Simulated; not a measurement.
According to DFT-r²SCAN with PAW potentials, BaTiO3 in the tetragonal phase (P4mm; Ti on 1b, Ba on 1a, O on 1b, O on 2c) relaxes to a = 3.972 Å, c = 4.114 Å. Ba has 12 nearest neighbours from 2.79 Å (cuboctahedral). Its formation energy from the elements is -3.38 eV/atom, with no fitted shifts.

The Kohn–Sham gap is 2.23 eV (indirect). The valence maximum lies at A and the conduction minimum at Γ. HSE06 on the same cell gives 3.31 eV. Gap from r²SCAN with spin–orbit coupling: 2.23 eV. Electrons at the band edge weigh 0.46, 0.46, 8.8 mₑ (principal values). The hole mass is 0.84, 0.84, 23 mₑ (principal values).

The bulk modulus is 111 GPa. Bader charges are Ti +2.30, Ba +1.58, O -1.31 to -1.26 e.

Measured, for comparison: gap (eV) 3.26 [optical gap; temperature not stated; as given in Jiangang He, Cesare Franchini, Journal of Physics Condensed Matter (2017), arXiv:1706.08159] against 2.23 (2.23 with spin–orbit coupling); HSE06 3.31. The calculation is for a static lattice.

The cell was relaxed with r²SCAN under the symmetry of its start. No spin polarisation was allowed. The references are the lowest solids computed at this level, not always the standard phases (solids in place of the gases). Scalar-relativistic: spin–orbit coupling is off unless named, which matters more the heavier the elements.

Potentials: the later of the program's two PAW sets.
